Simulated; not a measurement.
# B2H (quartet): one geometry, many settings at a displaced geometry (v1)

Aim: run B2H (quartet) at one geometry under a spread of methods and options, and see what each costs and gives.

Program: an electronic-structure code, Gaussian basis. Level of theory: the settings change from run to run. These are calculated values, not measurements.

16 further runs of the same task are left out: 9 that didn't finish, 7 set aside as unsound or not needed.

## Step 1: The geometry

The geometry is a PBE0/def2-TZVP stationary point (not a proven minimum) with its atoms shifted at random (size 0.040 Å).

3 atoms, charge 0, spin multiplicity 4.

Atoms are counted from 1 here; the program's logs count them from 0.

Bond lengths: B1–B2 1.532 Å, B1–H3 1.126 Å. Angles: B2–B1–H3 177.1°.

## Step 2: CCSDT(Q)/STO-3G

The input, in.yaml:

```yaml
crystal:
  periodic: [false, false, false]
  atoms:
    - {symbol: B, position_ang: [-0.015433, -0.009008, 0.135700]}
    - {symbol: B, position_ang: [-0.016266, -0.025151, -1.395880]}
    - {symbol: H, position_ang: [0.031698, 0.034159, 1.260180]}
basis:
  gaussian: {orbitals: STO-3G, fitting: {mean_field: def2-universal-jkfit}}
magnetization: {spin_polarized: true, initial_magnetization: 3}
hamiltonian: {xc: {name: r2SCAN}}
correlation: {method: ccsdt_q, electrons: valence, diis_vectors: 12}
output: {forces: true}
```

Run with:

```bash
$ dft run in.yaml --threads 1 --pin off --events-out ev --progress --plain --max-ram 2393MiB
```

Standard output, cut to the lines that bear on the results:

```text
Functional definition: r2SCAN
  name "r2SCAN"
  cite "Furness, Kaplan, Ning, Perdew & Sun, J. Phys. Chem. Lett. 11, 8208 (2020) doi:10.1021/acs.jpclett.0c02405"
  cite "Furness, Kaplan, Ning, Perdew & Sun, J. Phys. Chem. Lett. 11, 9248 (2020) doi:10.1021/acs.jpclett.0c03077"
  parent r2scan
[...]
168 factors; integrals over basis functions are off by at most 3.1e-3 eV
[...]
mean field -1344.10148708 eV, -49.3948185857 hartree, gradient 4.3e-7 eV, S^2 3.754443; 0 other end points of the search recorded, 0 dependent functions left out
2 core orbitals not correlated: weight in the atoms' cores, before any rotation towards them, 1.000 or more for the frozen orbitals, at most 0.000 for the correlated occupied ones
reference -1336.18781203 eV, -49.1039963913 hartree; 5, 2 occupied and 4, 7 virtual orbitals, 168 factors
second order -1.52053651 eV of doubles, -0.02622537 eV of singles
cycle   1  -1.90897533 eV  change   -3.6e-1 eV  update   5.3e-2
[...]
cycle  12  -2.12667155 eV  change    7.9e-7 eV  update   6.0e-7
perturbative correction -0.00613430 eV, -0.0002254314 hartree
[...]
Total energy: -1338.32061787 eV, -49.1823755605 hartree
Atom 0 at    -0.015433    -0.009008     0.135700 Å, force     0.021621    -0.021243    -3.518473 eV/Å
Atom 1 at    -0.016266    -0.025151    -1.395880 Å, force    -0.039099    -0.008016     1.799106 eV/Å
Atom 2 at     0.031698     0.034159     1.260180 Å, force     0.017478     0.029258     1.719367 eV/Å
Dipole moment:    -0.003589    -0.003071    -0.064436 e Å
```

Run time: 4.5 s. Hardware: 1 thread of Intel Xeon Platinum 8259CL at 2.50GHz, shared host.

From the report: ⟨S²⟩ of the determinant 3.754 (pure quartet: 3.75); correlation -2.1328 eV; T1 0.007; largest double amplitude 0.15. The orbitals are Kohn-Sham ones, so correlation energy and T1 don't compare with those on Hartree-Fock orbitals.

## Step 3: CCSD(T)/6-31G

The input, in.yaml:

```yaml
crystal:
  periodic: [false, false, false]
  atoms:
    - {symbol: B, position_ang: [-0.015433, -0.009008, 0.135700]}
    - {symbol: B, position_ang: [-0.016266, -0.025151, -1.395880]}
    - {symbol: H, position_ang: [0.031698, 0.034159, 1.260180]}
basis:
  gaussian: {orbitals: 6-31G}
magnetization: {spin_polarized: false, initial_magnetization: 3}
hamiltonian: {xc: {name: PBE}}
correlation: {method: ccsd_t, electrons: all}
```

The command is unchanged.

Standard output, cut to the lines that bear on the results:

```text
Functional definition: PBE
  name "PBE"
  cite "Perdew, Burke & Ernzerhof, Phys. Rev. Lett. 77, 3865 (1996) doi:10.1103/PhysRevLett.77.3865"
  parent pbe
[...]
284 factors; integrals over basis functions are off by at most 2.1e-4 eV
[...]
mean field -1360.41491955 eV, -49.9943261711 hartree, gradient 4.1e-7 eV, S^2 3.750000; 0 other end points of the search recorded, 0 dependent functions left out
reference -1354.26511888 eV, -49.7683251651 hartree; 7, 4 occupied and 13, 16 virtual orbitals, 284 factors
second order -1.92357553 eV of doubles, -0.17958900 eV of singles
cycle   1  -2.43309860 eV  change   -3.3e-1 eV  update   4.8e-2
[...]
cycle   9  -2.57993640 eV  change    4.7e-6 eV  update   7.1e-6
perturbative correction -0.05825386 eV, -0.0021407898 hartree
Total energy: -1356.90330914 eV, -49.8652768688 hartree
```

Run time: 0.81 s. Hardware: 1 thread of Intel Xeon Platinum 8259CL at 2.50GHz, shared host.

From the report: correlation -2.6382 eV; T1 0.015; largest double amplitude 0.10. The orbitals are Kohn-Sham ones, so correlation energy and T1 don't compare with those on Hartree-Fock orbitals.

## Step 4: BCCD(T) on ROHF/6-31G

Changes to in.yaml since step 3:

```diff
@@ -7,5 +7,6 @@
 basis:
-  gaussian: {orbitals: 6-31G}
+  gaussian: {orbitals: 6-31G, point_charges: [{charge: -1.00, position_ang: [3.034, -0.124, -0.273]}]}
 magnetization: {spin_polarized: false, initial_magnetization: 3}
-hamiltonian: {xc: {name: PBE}}
-correlation: {method: ccsd_t, electrons: all}
+correlation: {method: bccd_t, electrons: outside_noble_gas}
+scf: {lower_state_search: light}
+output: {forces: true}
```

Launched as before.

Standard output, cut to the lines that bear on the results:

```text
Functional definition: HF
  name "HF"
  cite "Fock, Z. Phys. 61, 126 (1930) doi:10.1007/BF01340294"
  parent pbe
[...]
284 factors; integrals over basis functions are off by at most 2.1e-4 eV
[...]
mean field -1354.63877093 eV, -49.7820566245 hartree, gradient 1.2e-6 eV, S^2 3.750000; 0 other end points of the search recorded, 0 dependent functions left out
2 core orbitals not correlated: weight in the atoms' cores, before any rotation towards them, 1.000 or more for the frozen orbitals, at most 0.000 for the correlated occupied ones
reference -1354.63877093 eV, -49.7820566245 hartree; 5, 2 occupied and 13, 16 virtual orbitals, 284 factors
second order -1.73584620 eV of doubles, -0.01983767 eV of singles
cycle   1  -2.12732307 eV  change   -3.7e-1 eV  update   5.4e-2
[...]
cycle  12  -2.30568294 eV  change    5.7e-7 eV  update   7.9e-7
perturbative correction -0.05539998 eV, -0.0020359116 hartree
[...]
Total energy: -1356.99985384 eV, -49.8688248213 hartree
Atom 0 at    -0.015433    -0.009008     0.135700 Å, force     0.311783    -0.032447    -1.491035 eV/Å
Atom 1 at    -0.016266    -0.025151    -1.395880 Å, force    -0.127052    -0.022891    -0.531960 eV/Å
Atom 2 at     0.031698     0.034159     1.260180 Å, force     0.008896     0.047986     1.960397 eV/Å
Dipole moment:     0.181570    -0.005644     0.158264 e Å
```

It took 0.93 s on 1 thread of Intel Xeon Platinum 8259CL at 2.50GHz, shared host.

From the report: correlation -2.3611 eV; largest double amplitude 0.10.

## Step 5: CCSD on UHF/def2-mTZVP

The input, in.yaml:

```yaml
crystal:
  periodic: [false, false, false]
  atoms:
    - {symbol: B, position_ang: [-0.015433, -0.009008, 0.135700]}
    - {symbol: B, position_ang: [-0.016266, -0.025151, -1.395880]}
    - {symbol: H, position_ang: [0.031698, 0.034159, 1.260180]}
basis:
  gaussian: {orbitals: def2-mTZVP}
magnetization: {spin_polarized: true, initial_magnetization: 3}
correlation: {method: ccsd, electrons: all}
output: {forces: true}
```

The command is unchanged.

Standard output, cut to the lines that bear on the results:

```text
Functional definition: HF
  name "HF"
  cite "Fock, Z. Phys. 61, 126 (1930) doi:10.1007/BF01340294"
  parent pbe
[...]
387 factors; integrals over basis functions are off by at most 8.8e-4 eV
[...]
mean field -1355.21516045 eV, -49.8032385488 hartree, gradient 5.2e-6 eV, S^2 3.754744; 0 other end points of the search recorded, 0 dependent functions left out
reference -1355.21516045 eV, -49.8032385488 hartree; 7, 4 occupied and 34, 37 virtual orbitals, 387 factors
second order -3.50078015 eV of doubles, -0.00000000 eV of singles
cycle   1  -3.96741182 eV  change   -4.7e-1 eV  update   5.5e-2
[...]
cycle  12  -4.17096391 eV  change   -3.1e-7 eV  update   5.1e-7
[...]
Total energy: -1359.38612436 eV, -49.9565186452 hartree
Atom 0 at    -0.015433    -0.009008     0.135700 Å, force     0.021422    -0.006061    -2.013139 eV/Å
Atom 1 at    -0.016266    -0.025151    -1.395880 Å, force    -0.034077    -0.016902     0.593352 eV/Å
Atom 2 at     0.031698     0.034159     1.260180 Å, force     0.012655     0.022964     1.419787 eV/Å
Dipole moment:     0.002093     0.002947     0.151218 e Å
```

Wall time 2.5 s (1 thread of Intel Xeon Platinum 8259CL at 2.50GHz, shared host).

From the report: ⟨S²⟩ of the determinant 3.755 (pure quartet: 3.75); correlation -4.1710 eV; T1 0.017; largest double amplitude 0.07.

## Step 6: CCSDT(Q) on ROHF/6-31G

The input, in.yaml:

```yaml
crystal:
  periodic: [false, false, false]
  atoms:
    - {symbol: B, position_ang: [-0.015433, -0.009008, 0.135700]}
    - {symbol: B, position_ang: [-0.016266, -0.025151, -1.395880]}
    - {symbol: H, position_ang: [0.031698, 0.034159, 1.260180]}
basis:
  gaussian: {orbitals: 6-31G}
magnetization: {spin_polarized: false, initial_magnetization: 3}
correlation: {method: ccsdt_q, electrons: outside_noble_gas}
accuracy: high
output: {forces: true}
```

The command is unchanged.

Standard output, cut to the lines that bear on the results:

```text
Functional definition: HF
  name "HF"
  cite "Fock, Z. Phys. 61, 126 (1930) doi:10.1007/BF01340294"
  parent pbe
[...]
452 factors; integrals over basis functions are off by at most 3.7e-9 eV
[...]
mean field -1354.48360599 eV, -49.7763544183 hartree, gradient 1.3e-8 eV, S^2 3.750000; 0 other end points of the search recorded, 0 dependent functions left out
2 core orbitals not correlated: weight in the atoms' cores, before any rotation towards them, 1.000 or more for the frozen orbitals, at most 0.000 for the correlated occupied ones
reference -1354.48360599 eV, -49.7763544183 hartree; 5, 2 occupied and 13, 16 virtual orbitals, 452 factors
second order -1.73286991 eV of doubles, -0.02088152 eV of singles
cycle   1  -2.11479607 eV  change   -3.6e-1 eV  update   5.7e-2
[...]
cycle  23  -2.37627797 eV  change   3.7e-12 eV  update  5.0e-10
perturbative correction -0.00420351 eV, -0.0001544760 hartree
[...]
Total energy: -1356.86408747 eV, -49.8638354990 hartree
Atom 0 at    -0.015433    -0.009008     0.135700 Å, force    -0.013396    -0.021680    -1.244582 eV/Å
Atom 1 at    -0.016266    -0.025151    -1.395880 Å, force    -0.028976    -0.026583    -0.695675 eV/Å
Atom 2 at     0.031698     0.034159     1.260180 Å, force     0.042372     0.048263     1.940256 eV/Å
Dipole moment:    -0.000073     0.001115     0.114462 e Å
```

Run time: 12 s. Hardware: 1 thread of Intel Xeon Platinum 8259CL at 2.50GHz, shared host.

From the report: correlation -2.3805 eV; T1 0.022; largest double amplitude 0.10.

## Step 7: All runs side by side

Where basis and cores are those of an earlier FCI/6-31G run (-1356.8656 eV), and the state is the same kind, the miss against it is given.

```tsv
level	correlated	functions	energy (eV)	from FCI (meV)	time
CCSDT(Q)/STO-3G (on r2SCAN orbitals)	valence	11	-1338.3206		4.5 s
CCSD(T)/6-31G (on PBE orbitals)	all	20	-1356.9033		0.81 s
BCCD(T) on ROHF/6-31G (beside a point charge)	outside noble gas	20	-1356.9999		0.93 s
CCSD on UHF/def2-mTZVP	all	41	-1359.3861		2.5 s
CCSDT(Q) on ROHF/6-31G	outside noble gas	20	-1356.8641	1.5	12 s
```

## Step 8: Outcome

| quantity | value |
| --- | --- |
| runs | 5 |
| quickest | CCSD(T)/6-31G (on PBE orbitals), 0.81 s |
| slowest | CCSDT(Q) on ROHF/6-31G, 12 s |

In words: Total energies in different bases, with other cores or another treatment of relativity can't be set against each other. CCSDT(Q) on ROHF/6-31G took 15 times as long as CCSD(T)/6-31G (on PBE orbitals); the jobs differ in more than the method.
